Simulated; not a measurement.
# BSi+ (triplet): correlated methods under varied settings at distance Si1–B2 = 7.216 Å

What do other methods and options give for BSi+ (triplet) at this geometry, and how long do they take?

The runs use an electronic-structure code, Gaussian basis; the settings change from run to run.

17 further runs of the same task are left out: 1 for a known fault of the program, 13 that didn't finish, 3 set aside as unsound or not needed.

### 1 The geometry

The geometry derives from a PBE0/def2-TZVP stationary point (not a proven minimum). One bond is set to the value named and the two fragments are kept rigid.

2 atoms, charge 1, spin multiplicity 3.

Atoms are counted from 1 here; the program's logs count them from 0.

No contacts short enough for the rule that draws bonds.

### 2 BCCD(T) on ROHF/cc-pVDZ

File in.yaml:

```yaml
crystal:
  periodic: [false, false, false]
  atoms:
    - {symbol: Si, position_ang: [0.000000, 0.000000, 0.000000]}
    - {symbol: B, position_ang: [0.000000, 0.000000, 7.216000]}
basis:
  gaussian: {orbitals: cc-pVDZ, fitting: {mean_field: def2-universal-jkfit}}
total_charge: 1
magnetization: {spin_polarized: false, initial_magnetization: 2}
correlation: {method: bccd_t, electrons: outside_noble_gas}
```

Started as:

```bash
> dft run in.yaml --threads 1 --pin off --events-out ev --progress --plain --max-ram 2393MiB
```

The program printed (excerpt; [...] marks lines left out):

```text
Functional definition: HF
  name "HF"
  cite "Fock, Z. Phys. 61, 126 (1930) doi:10.1007/BF01340294"
  parent pbe
[...]
203 factors; integrals over basis functions are off by at most 4.7e-2 eV
[...]
mean field -8519.69004552 eV, -313.0928343195 hartree, gradient 3.0e-6 eV, S^2 2.000000; 24 other end points of the search recorded, 0 dependent functions left out
[...]
determinant -8519.69004552 eV, -313.0928343195 hartree, with singles and doubles -8522.93173697 eV, -313.2119642830 hartree
determinant -8519.68516384 eV, -313.0926549210 hartree, with singles and doubles -8522.92451757 eV, -313.2116989750 hartree
determinant -8519.64905990 eV, -313.0913281256 hartree, with singles and doubles -8522.89158694 eV, -313.2104887968 hartree
determinant -8519.64838563 eV, -313.0913033467 hartree, with singles and doubles -8522.89091371 eV, -313.2104640558 hartree
determinant -8519.64775809 eV, -313.0912802853 hartree, with singles and doubles -8522.89010508 eV, -313.2104343393 hartree
determinant -8519.39617367 eV, -313.0820347282 hartree, with singles and doubles -8522.82729246 eV, -313.2081260181 hartree
determinant -8519.33826904 eV, -313.0799067722 hartree, with singles and doubles -8522.77293210 eV, -313.2061283116 hartree
determinant -8519.32802488 eV, -313.0795303066 hartree, with singles and doubles -8522.82310252 eV, -313.2079720407 hartree
determinant -8519.69004552 eV, -313.0928343195 hartree, with singles and doubles -8522.93025886 eV, -313.2119099634 hartree
determinant -8519.68516384 eV, -313.0926549210 hartree, with singles and doubles -8522.92588357 eV, -313.2117491744 hartree
determinant -8519.64905990 eV, -313.0913281256 hartree, with singles and doubles -8522.89234533 eV, -313.2105166670 hartree
determinant -8519.64838563 eV, -313.0913033467 hartree, with singles and doubles -8522.89171122 eV, -313.2104933638 hartree
determinant -8519.64775809 eV, -313.0912802853 hartree, with singles and doubles -8522.89117055 eV, -313.2104734948 hartree
determinant -8519.39617367 eV, -313.0820347282 hartree, with singles and doubles -8522.82273394 eV, -313.2079584955 hartree
determinant -8519.33826904 eV, -313.0799067722 hartree, with singles and doubles -8522.77125709 eV, -313.2060667561 hartree
determinant -8519.32802488 eV, -313.0795303066 hartree, with singles and doubles -8522.83783104 eV, -313.2085133038 hartree
6 core orbitals not correlated: weight in the atoms' cores, before any rotation towards them, 1.000 or more for the frozen orbitals, at most 0.000 for the correlated occupied ones
reference -8519.69004552 eV, -313.0928343195 hartree; 4, 2 occupied and 22, 24 virtual orbitals, 203 factors
second order -2.00508835 eV of doubles, -0.12908100 eV of singles
cycle   1  -3.24538297 eV  change   -5.2e-3 eV  update   1.6e-3
[...]
cycle  12  -3.24322061 eV  change    4.2e-6 eV  update   5.6e-6
perturbative correction -0.04167201 eV, -0.0015314181 hartree
Total energy: -8522.97493813 eV, -313.2135518965 hartree
```

Wall time 3.3 s (1 thread of Arm Neoverse V1, shared host).

From the report: correlation -3.2849 eV; largest double amplitude 0.13.

### 3 CCSD(T) on ROHF/6-31++G**

File in.yaml:

```yaml
crystal:
  periodic: [false, false, false]
  atoms:
    - {symbol: Si, position_ang: [0.000000, 0.000000, 0.000000]}
    - {symbol: B, position_ang: [0.000000, 0.000000, 7.216000]}
basis:
  gaussian: {orbitals: "6-31++G**"}
total_charge: 1
magnetization: {spin_polarized: false, initial_magnetization: 2}
correlation: {method: ccsd_t, electrons: outside_noble_gas, diis_vectors: 12}
```

Launched as before.

The program printed (excerpt; [...] marks lines left out):

```text
Functional definition: HF
  name "HF"
  cite "Fock, Z. Phys. 61, 126 (1930) doi:10.1007/BF01340294"
  parent pbe
[...]
352 factors; integrals over basis functions are off by at most 5.9e-4 eV
[...]
mean field -8519.15744948 eV, -313.0732617762 hartree, gradient 3.0e-6 eV, S^2 2.000000; 22 other end points of the search recorded, 0 dependent functions left out
[...]
determinant -8519.15744948 eV, -313.0732617762 hartree, with singles and doubles -8522.31288156 eV, -313.1892217663 hartree
determinant -8519.15240053 eV, -313.0730762305 hartree, with singles and doubles -8522.30536833 eV, -313.1889456600 hartree
determinant -8519.11294916 eV, -313.0716264194 hartree, with singles and doubles -8522.26877114 eV, -313.1876007382 hartree
determinant -8519.11203275 eV, -313.0715927421 hartree, with singles and doubles -8522.26753228 eV, -313.1875552109 hartree
[...]
determinant -8519.11141484 eV, -313.0715700341 hartree, with singles and doubles -8522.22791763 eV, -313.1860993994 hartree
determinant -8518.92732716 eV, -313.0648049367 hartree, with singles and doubles -8522.14993116 eV, -313.1832334496 hartree
determinant -8518.86421881 eV, -313.0624857478 hartree, with singles and doubles -8522.09716099 eV, -313.1812941816 hartree
determinant -8518.83902762 eV, -313.0615599885 hartree, with no singles and doubles
6 core orbitals not correlated: weight in the atoms' cores, before any rotation towards them, 1.000 or more for the frozen orbitals, at most 0.000 for the correlated occupied ones
reference -8519.15744948 eV, -313.0732617762 hartree; 4, 2 occupied and 32, 34 virtual orbitals, 352 factors
second order -2.00029706 eV of doubles, -0.10670052 eV of singles
cycle   1  -3.11510156 eV  change   -1.3e-6 eV  update   5.4e-6
perturbative correction -0.04161649 eV, -0.0015293778 hartree
Total energy: -8522.31416753 eV, -313.1892690248 hartree
```

Wall time 10 s (1 thread of Arm Neoverse V1, shared host).

From the report: correlation -3.1567 eV; T1 0.024; largest double amplitude 0.11.

### 4 CISD/def2-SVPD

File in.yaml:

```yaml
crystal:
  periodic: [false, false, false]
  atoms:
    - {symbol: Si, position_ang: [0.000000, 0.000000, 0.000000]}
    - {symbol: B, position_ang: [0.000000, 0.000000, 7.216000]}
basis:
  gaussian: {orbitals: def2-SVPD}
total_charge: 1
magnetization: {spin_polarized: false, initial_magnetization: 2}
correlation: {active_space: {ras: {orbitals: [2, 2, 34], electrons: 6, max_holes: 2, max_particles: 2}, fixed_orbitals: true}}
accuracy: high
```

The command is unchanged.

The program printed (excerpt; [...] marks lines left out):

```text
Functional definition: HF
  name "HF"
  cite "Fock, Z. Phys. 61, 126 (1930) doi:10.1007/BF01340294"
  parent pbe
[...]
687 factors; integrals over basis functions are off by at most 3.6e-9 eV
[...]
mean field -8516.28615779 eV, -312.9677437527 hartree, gradient 1.9e-8 eV, S^2 2.000000; 22 other end points of the search recorded, 0 dependent functions left out
reference -8516.28615779 eV, -312.9677437527 hartree; 10, 8 occupied and 34, 36 virtual orbitals, 687 factors
state -8519.39392169 eV, -313.0819519694 hartree
Total energy: -8519.39392169 eV, -313.0819519694 hartree
```

Wall time 3 s (1 thread of Arm Neoverse V1, shared host).

From the report: 12,680 determinants.

### 5 NEVPT4(SD)(4,5)/STO-3G

File in.yaml:

```yaml
crystal:
  periodic: [false, false, false]
  atoms:
    - {symbol: Si, position_ang: [0.000000, 0.000000, 0.000000]}
    - {symbol: B, position_ang: [0.000000, 0.000000, 7.216000]}
basis:
  gaussian: {orbitals: STO-3G}
total_charge: 1
magnetization: {spin_polarized: false, initial_magnetization: 2}
correlation: {method: fic_nevpt4_sd, electrons: outside_noble_gas, active_space: {window: {electrons: 4, orbitals: 5}}}
```

Same command.

The program printed (excerpt; [...] marks lines left out):

```text
Functional definition: HF
  name "HF"
  cite "Fock, Z. Phys. 61, 126 (1930) doi:10.1007/BF01340294"
  parent pbe
[...]
147 factors; integrals over basis functions are off by at most 1.5e-6 eV
[...]
mean field -8421.36117257 eV, -309.4793148883 hartree, gradient 4.1e-7 eV, S^2 2.000000; 20 other end points of the search recorded, 0 dependent functions left out
reference -8421.36117257 eV, -309.4793148883 hartree; 10, 8 occupied and 4, 6 virtual orbitals, 147 factors
state -8422.45143610 eV, -309.5193813340 hartree
state -8422.45143610 eV, -309.5193813340 hartree; corrected -8423.13607369 eV, -309.5445413013 hartree
state -8422.09135953 eV, -309.5061487643 hartree
state -8422.09135953 eV, -309.5061487643 hartree; corrected -8423.04475568 eV, -309.5411854265 hartree
state -8422.45143610 eV, -309.5193813340 hartree; corrected -8423.13607369 eV, -309.5445413013 hartree
Total energy: -8423.13607369 eV, -309.5445413013 hartree
```

Wall time 1.1 s (1 thread of Arm Neoverse V1, shared host).

From the report: 24 determinants; active occupations 1.88, 1.00, 1.00, 0.06, 0.06.

### 6 NEVPT2(2,3)/def2-SVP

File in.yaml:

```yaml
crystal:
  periodic: [false, false, false]
  atoms:
    - {symbol: Si, position_ang: [0.000000, 0.000000, 0.000000]}
    - {symbol: B, position_ang: [0.000000, 0.000000, 7.216000]}
basis:
  gaussian: {orbitals: def2-SVP}
total_charge: 1
magnetization: {spin_polarized: false, initial_magnetization: 2}
hamiltonian: {pseudopotentials: {relativity: scalar}}
correlation: {method: sc_nevpt2, electrons: outside_noble_gas, active_space: {window: {electrons: 2, orbitals: 3}, states: [{multiplicity: 3, weights: [1, 0.5, 1]}]}}
accuracy: high
output: {forces: true}
```

The command is unchanged.

The program printed (excerpt; [...] marks lines left out):

```text
Functional definition: HF
  name "HF"
  cite "Fock, Z. Phys. 61, 126 (1930) doi:10.1007/BF01340294"
  parent pbe
[...]
460 factors; integrals over basis functions are off by at most 3.1e-9 eV
[...]
mean field -8531.29733034 eV, -313.5193941691 hartree, gradient 5.2e-8 eV, S^2 2.000000; 22 other end points of the search recorded, 0 dependent functions left out
reference -8531.29733034 eV, -313.5193941691 hartree; 10, 8 occupied and 22, 24 virtual orbitals, 460 factors
state -8531.13727451 eV, -313.5135122256 hartree
state -8531.08654487 eV, -313.5116479458 hartree
state -8530.61412408 eV, -313.4942868019 hartree
state -8531.13727451 eV, -313.5135122256 hartree; corrected -8533.39558221 eV, -313.5965035030 hartree
state -8531.08654487 eV, -313.5116479458 hartree; corrected -8533.37046697 eV, -313.5955805348 hartree
state -8530.61412408 eV, -313.4942868019 hartree; corrected -8533.00145504 eV, -313.5820195966 hartree
[...]
Total energy: -8533.23290829 eV, -313.5905253468 hartree
Relativity: scalar
Atom 0 at     0.000000     0.000000     0.000000 Å, force     0.000000    -0.000000     0.012852 eV/Å
Atom 1 at     0.000000     0.000000     7.216000 Å, force    -0.000000     0.000000    -0.012852 eV/Å
Dipole moment:     0.000000     0.000000     0.993977 e Å
```

Run time: 3.7 s. Hardware: 1 thread of Arm Neoverse V1, shared host.

From the report: 4 determinants; active occupations (of the averaged states) 0.80, 0.60, 0.60.

### 7 The runs in one table

Where basis and cores are those of an earlier FCI/cc-pVDZ run (-8522.9937 eV), and the state is the same kind, the miss against it is given.

```
                                                        level         correlated  functions  energy (eV)  from FCI (meV)   time
                                      BCCD(T) on ROHF/cc-pVDZ  outside noble gas         32   -8522.9749            18.8  3.3 s
                                    CCSD(T) on ROHF/6-31++G**  outside noble gas         42   -8522.3142                   10 s
                                               CISD/def2-SVPD            valence         44   -8519.3939                    3 s
                                       NEVPT4(SD)(4,5)/STO-3G  outside noble gas         14   -8423.1361                  1.1 s
NEVPT2(2,3)/def2-SVP (mean of several states, relativity set)  outside noble gas         32   -8533.2329                  3.7 s
```

### 8 Summary of results

```
quantity                            value
    runs                                5
quickest    NEVPT4(SD)(4,5)/STO-3G, 1.1 s
 slowest  CCSD(T) on ROHF/6-31++G**, 10 s
```

Total energies in different bases, with other cores or another treatment of relativity can't be set against each other. CCSD(T) on ROHF/6-31++G** took 9 times as long as NEVPT4(SD)(4,5)/STO-3G; the jobs differ in more than the method.
